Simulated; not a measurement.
# Computed properties of NaI

NaI:
```
NaI
1.0
    0.00000     3.12987     3.12987
    3.12987     0.00000     3.12987
    3.12987     3.12987     0.00000
Na I
1 1
Direct
  0.00000   0.00000   0.00000
  0.50000   0.50000   0.50000
```

Space group Fm-3m (No. 225), rock salt; conventional cell a = b = c = 6.260 Å, α = β = γ = 90.00°.

Method: LDA (plane waves, PAW). Structure relaxed to zero pressure with the same functional. Other levels are named where they apply.

Cell and energy:

```
Quantity                                                      Result
-----------------------------------------------------  -------------
Volume per atom                                             30.66 Å³
Density                                                   4.06 g/cm³
Formation energy from the elements (no fitted shifts)  -1.27 eV/atom
```

Electronic structure:

```
Quantity                                                                                         Result
--------------------------------------------  ---------------------------------------------------------
Band gap                                                                               3.62 eV (direct)
Valence-band maximum                                                                               at Γ
Conduction-band minimum                                                                            at Γ
Electron effective mass                                                             0.24 mₑ (isotropic)
Hole effective mass, band 1 of 3 at the edge     1.4 along [100], 7.0 along [110], 3.0 along [111] (mₑ)
Hole effective mass, band 2 of 3 at the edge     1.4 along [100], 1.4 along [110], 3.0 along [111] (mₑ)
Hole effective mass, band 3 of 3 at the edge  0.32 along [100], 0.27 along [110], 0.26 along [111] (mₑ)
```

Mechanics:

```
Quantity                                                                      Result
--------------------------------------------  --------------------------------------
Bulk modulus (Birch–Murnaghan fit)                                          20.8 GPa
Pressure derivative B′                                                           4.8
Elastic constants (relaxed ions, GPa)               C11 = 44.4, C12 = 9.0, C44 = 7.6
Mechanical stability                          stable (all eigenvalues of C positive)
Hill bulk and shear moduli                                         20.8 and 10.8 GPa
Young's modulus                                                             27.5 GPa
Poisson's ratio                                                                 0.28
Debye temperature from the elastic constants                                   173 K
```

Dielectric response:

```
Property                                                               Result
--------------------------------------------------------  -------------------
Electronic dielectric constant ε∞ (DFPT)                                 3.63
Static dielectric constant ε0 (ions relaxed, cell fixed)                 6.89
Born charges (a third of the trace)                       Na +1.16, I -1.16 e
```

Phonons:

```
Item                                                                      Result
--------------------------------------------------  ----------------------------
Highest zone-centre frequency (without LO–TO term)                      131 cm⁻¹
Zone-centre stability                                     no imaginary mode at Γ
Dynamical stability on the path                     stable (no imaginary branch)
Zero-point energy                                                  18.1 meV/atom
Vibrational entropy at 300 K                             47.5 J/(K·mol of atoms)
```

Measured values beside these (the calculation is for a static lattice, so differences also hold thermal and zero-point effects unless the basis says static lattice):

| quantity | measured | LDA | basis and source |
|---|---|---|---|
| gap (eV) | 5.90 | 3.62 (no spin–orbit coupling) | temperature not stated; as given in arXiv:2211.14644 |
| a (Å) | 6.409 | 6.260 | 0 K or low temperature; as given in Klaus Doll, Hermann Stoll, Physical review. B, Condensed matter (1998), arXiv:cond-mat/9801031 |
| B₀ (GPa) | 17.9 | 20.8 | 0 K or low temperature; 4 K; as given in Klaus Doll, Hermann Stoll, Physical review. B, Condensed matter (1998), arXiv:cond-mat/9801031 |
| ε∞ | 3.01 | 3.63 | room temperature; 297 K; as given in H. H. Li, Journal of Physical and Chemical Reference Data (1976), doi:10.1063/1.555536 |
| ε0 | 7.28 | 6.89 | temperature not stated; as given in arXiv:0709.1951 |
| K_Hill (GPa) | 15.9 | 20.8 | temperature not stated; as given in Cormac Toher, Corey Oses, Jose J. Plata et al., Physical Review Materials (2017), arXiv:1611.05714 |
| G_Hill (GPa) | 8.6 | 10.8 | temperature not stated; as given in Cormac Toher, Corey Oses, Jose J. Plata et al., Physical Review Materials (2017), arXiv:1611.05714 |
| ΔH_f (eV/atom) | -1.49 | -1.27 | room temperature; 298 K; as given in McBride, Gordon, Reno, NASA TM-4513 (1993) |

The cell was relaxed with LDA under the symmetry of its start. The references are the lowest solids computed at this level, not always the standard phases. Spin–orbit coupling is left out wherever it is not named.

Potentials: the later of the program's two PAW sets.
